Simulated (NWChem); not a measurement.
# M06-2X/aug-cc-pVDZ run of COF2 (SMILES O=C(F)F)

What is the vertical singlet–triplet gap of COF2 at M06-2X/aug-cc-pVDZ? 

The results are computed with NWChem 7.3.0.

1 further run of the same task is left out (set aside as unsound or not needed). Runs told in other sessions of the task aren't counted.

**The experiment to reproduce.**

From NIST CCCBDB, for the gas: dipole moment 0.95 D.

The runs below are set against these values where they give the same quantity.

## Step 1: Starting point

COF2 has 4 atoms, charge 0, and is taken as a singlet. SMILES: `O=C(F)F`. The coordinates come from a PBE0-D4/def2-TZVP relaxation.

Bond lengths: O1–C2 1.169 Å, C2–F3 1.309 Å, C2–F4 1.309 Å. Angles: O1–C2–F3 126.1°, O1–C2–F4 126.1°, F3–C2–F4 107.8°.

## Step 2: Energy and gradient at M06-2X/aug-cc-pVDZ

The input, cf2o.nw:

```
start cf2o
title "CF2O"
memory stack 880 mb heap 220 mb global 1100 mb
geometry units angstrom noautosym nocenter noautoz
  O    -1.242660   -0.157400    0.153910
  C    -0.091830   -0.011630    0.011370
  F     0.845490   -0.826670    0.424670
  F     0.488990    0.995700   -0.589960
end
basis spherical bse
  O library aug-cc-pVDZ
  C library aug-cc-pVDZ
  F library aug-cc-pVDZ
end
dft
  xc m06-2x
  grid fine
  convergence energy 1e-08
  iterations 100
  mulliken
  noprint "final vectors analysis"
end
task dft gradient
```

On the command line:

```bash
$ nwchem cf2o.nw > cf2o.out
```

The log of the run:

```text
[...]
          Wavefunction type:  closed shell.
          No. of atoms     :     4
          No. of electrons :    32
[...]
          Charge           :     0
          Spin multiplicity:     1
[...]
          AO basis - number of functions:    92
[...]
              XC Information
              --------------
                       M06-2X Method XC Functional
                     Hartree-Fock (Exact) Exchange  0.540
                        M06-2X Exchange Functional  1.000
                      M06-2X Correlation Potential  1.000
[...]
 d= 0,ls=0.0,diis     1   -312.7863311878 -4.33D+02  1.48D-02  1.59D+00     2.9
[...]
 d= 0,ls=0.0,diis    10   -312.9597384182 -7.30D-09  3.66D-07  2.29D-09    22.9
         Total DFT energy =     -312.959738418198
      One electron energy =     -670.386461885593
           Coulomb energy =      272.098512924400
    Exchange-Corr. energy =      -34.808221099574
 Nuclear repulsion energy =      120.136431642570
[...]
      Total Density - Mulliken Population Analysis
     ---------------------------------------------
    Atom       Charge   Shell Charges
 -----------   ------   -------------------------------------------------------
    1 O    8     8.30   2.01  0.85  0.95  0.10  2.82  1.47  0.05  0.02  0.02
    2 C    6     5.06   2.02  0.68  0.08 -0.03  1.91  0.06 -0.01  0.34  0.02
    3 F    9     9.32   2.01  0.90  1.03  0.11  3.32  1.86  0.07  0.01  0.01
    4 F    9     9.32   2.01  0.90  1.03  0.11  3.32  1.86  0.07  0.01  0.01
[...]
  wavefunction    = closed shell
                         DFT ENERGY GRADIENTS
    atom               coordinates                        gradient
                 x          y          z           x          y          z
   1 O      -2.348287  -0.297443   0.290848    0.009561   0.001211  -0.001184
   2 C      -0.173534  -0.021978   0.021486   -0.000543  -0.000066   0.000066
   3 F       1.597744  -1.562180   0.802510   -0.005562   0.004819  -0.002443
   4 F       0.924057   1.881600  -1.114863   -0.003455  -0.005964   0.003561
[...]
```

Run time: 35 s. Hardware: 1 thread of Intel Xeon Platinum 8259CL at 2.50GHz (Skylake/Cascade Lake), shared host; peak memory 0.11 GiB.

## Step 3: The triplet: the energy at UM06-2X/aug-cc-pVDZ

The input, run.py:

```python
from ase import Atoms
from ase.calculators.nwchem import NWChem

mol = Atoms(['O', 'C', 'F', 'F'], positions=[
    [-1.242660, -0.157400, 0.153910],
    [-0.091830, -0.011630, 0.011370],
    [0.845490, -0.826670, 0.424670],
    [0.488990, 0.995700, -0.589960],
])

calc = NWChem(
    label='cf2o',
    theory='dft',
    memory='2200 mb',
    basis='aug-cc-pVDZ',
    basispar='spherical bse',
    dft={'xc': 'm06-2x', 'mult': '3', 'grid': 'fine', 'convergence': 'energy 1e-08', 'iterations': '100', 'mulliken': None},
    task='energy',
)
mol.calc = calc

print("Total energy (eV):", round(mol.get_potential_energy(), 6))
```

On the command line:

```bash
$ export ASE_NWCHEM_COMMAND="nwchem PREFIX.nwi > PREFIX.nwo"
$ python run.py
```

The log of the run:

```text
Total energy (eV): -8509.182934
```

The calculator wrote cf2o.nwi:

```
title "cf2o"

permanent_dir cf2o

scratch_dir cf2o

start cf2o

geometry units angstrom nocenter noautosym noautoz
  O  -1.2426600000000001e+00 -1.5740000000000001e-01 1.5390999999999999e-01
  C  -9.1829999999999995e-02 -1.1630000000000000e-02 1.1370000000000000e-02
  F  8.4548999999999996e-01 -8.2667000000000002e-01 4.2466999999999999e-01
  F  4.8898999999999998e-01 9.9570000000000003e-01 -5.8996000000000004e-01
end

memory 2200 mb

basis spherical bse noprint
   * library aug-cc-pVDZ
end

dft
  xc m06-2x
  mult 3
  grid fine
  convergence energy 1e-08
  iterations 100
  mulliken
end

task dft energy
```

cf2o.nwo:

```text
Northwest Computational Chemistry Package (NWChem) 7.3.0
             --------------------------------------------------------

           Job information
           ---------------

    nwchem branch   = 7.3.0
    use scalapack   = T
    input           = cf2o.nwi
    prefix          = cf2o.
    data base       = cf2o/cf2o.db
    status          = startup
    nproc           =        1

           Memory information
           ------------------

    heap     =     72089596 doubles =      550.0 Mbytes
    stack    =     72089601 doubles =      550.0 Mbytes
    global   =    144179200 doubles =     1100.0 Mbytes (distinct from heap & stack)
    total    =    288358397 doubles =     2200.0 Mbytes
    verify   = yes
    hardfail = no

           Directory information
           ---------------------

  0 permanent = cf2o
  0 scratch   = cf2o

                                NWChem Input Module
                                -------------------

                                       cf2o
                                       ----

 Scaling coordinates for geometry "geometry" by  1.889725989
 (inverse scale =  0.529177249)

                             Geometry "geometry" -> ""
                             -------------------------

 Output coordinates in angstroms (scale by  1.889725989 to convert to a.u.)

  No.       Tag          Charge          X              Y              Z
 ---- ---------------- ---------- -------------- -------------- --------------
    1 O                    8.0000    -1.24266000    -0.15740000     0.15391000
    2 C                    6.0000    -0.09183000    -0.01163000     0.01137000
    3 F                    9.0000     0.84549000    -0.82667000     0.42467000
    4 F                    9.0000     0.48899000     0.99570000    -0.58996000

      Atomic Mass
      -----------

      O                 15.994910
      C                 12.000000
      F                 18.998400

[... 2 lines left out ...]
            Nuclear Dipole moment (a.u.)
[... 55 lines left out ...]
  convergence criterion.
[... 16 lines left out ...]
          Convergence on density requested:  1.00D-05
[... 21 lines left out ...]
          Spatial weights used:  Erf1
[... 3 lines left out ...]
          Convergence aids based upon iterative change in
[... 80 lines left out ...]
         Total DFT energy =     -312.706707638366
[... 1 line left out ...]
           Coulomb energy =      272.424089355483
[... 1 line left out ...]
 Nuclear repulsion energy =      120.136431642569
[... 651 lines left out ...]
                     DFT Final Beta Molecular Orbital Analysis
[... 704 lines left out ...]
   alpha     31     32     33     34     35     36     37     38     39     40
    beta     31     32     33     34     35     36     37     38     39     40
 overlap   0.969  0.981  0.923  0.989  0.949  0.999  0.984  0.999  0.987  0.997

   alpha     41     42     43     44     45     46     47     48     49     50
    beta     41     42     43     44     45     48     46     47     49     50
 overlap   0.993  0.987  0.999  0.999  0.999  0.999  0.999  0.998  0.997  0.985

   alpha     51     52     53     54     55     56     57     58     59     60
    beta     52     53     51     56     54     55     57     58     59     60
 overlap   0.994  0.998  0.983  0.994  0.996  0.997  0.999  0.996  0.994  0.998

   alpha     61     62     63     64     65     66     67     68     69     70
    beta     61     62     64     63     65     66     67     68     69     70
 overlap   0.999  0.995  0.992  0.997  0.993  0.993  1.000  1.000  1.000  0.999

   alpha     71     72     73     74     75     76     77     78     79     80
    beta     71     72     73     74     75     76     77     78     79     80
 overlap   0.999  1.000  1.000  1.000  0.999  1.000  1.000  0.927  1.000  0.928

   alpha     81     82     83     84     85     86     87     88     89     90
    beta     81     82     84     83     85     86     87     88     89     90
 overlap   1.000  0.999  0.999  1.000  1.000  1.000  0.999  1.000  1.000  1.000

   alpha     91     92
    beta     91     92
 overlap   0.999  0.999

     --------------------------
     Expectation value of S2:
     --------------------------
      <S2> =      2.0063 (Exact =     2.0000)

 center of mass
 --------------
 x =   0.12527565 y =   0.01586827 z =  -0.01552144

 moments of inertia (a.u.)
 ------------------
         152.221939982476           3.299966415425           6.053084377467
           3.299966415425         189.441654812792          65.044203396176
           6.053084377467          65.044203396176         267.280491253816

     Multipole analysis of the density
     ---------------------------------

     L   x y z        total         alpha         beta         nuclear
     -   - - -        -----         -----         ----         -------
     0   0 0 0     -0.000000    -17.000000    -15.000000     32.000000

     1   1 0 0     -0.276941     -0.422744     -2.722914      2.868717
[... 8 lines of this table left out ...]
     2   0 0 2    -15.017806    -17.259437    -15.420348     17.661979

 Task  times  cpu:       35.5s     wall:       35.5s
 Total times  cpu:       35.6s     wall:       35.6s
```

Wall time 37 s (1 thread of Intel Xeon Platinum 8259CL at 2.50GHz (Skylake/Cascade Lake), shared host); peak memory 0.11 GiB.

## Step 4: Summary of results

Level: M06-2X/aug-cc-pVDZ.

```
                                        quantity          value
                           singlet: total energy  -312.95974 Eh
                          singlet: dipole moment         1.05 D
               singlet: largest force on an atom     0.499 eV/Å
                           triplet: total energy  -312.70671 Eh
                          triplet: dipole moment         0.71 D
     triplet: HOMO energy (highest over α and β)       -5.07 eV
                                   triplet: ⟨S²⟩          2.006
vertical energy of the triplet above the singlet       6.885 eV
```

In words: At this shape the triplet lies 6.89 eV (664 kJ/mol) above the singlet. The largest force (singlet) is 0.50 eV/Å: the shape isn't a stationary point for this species at this level. At M06-2X/aug-cc-pVDZ: The measured dipole moment is 0.95 D (NIST CCCBDB); the computed value is 0.10 D (11 %) too high.
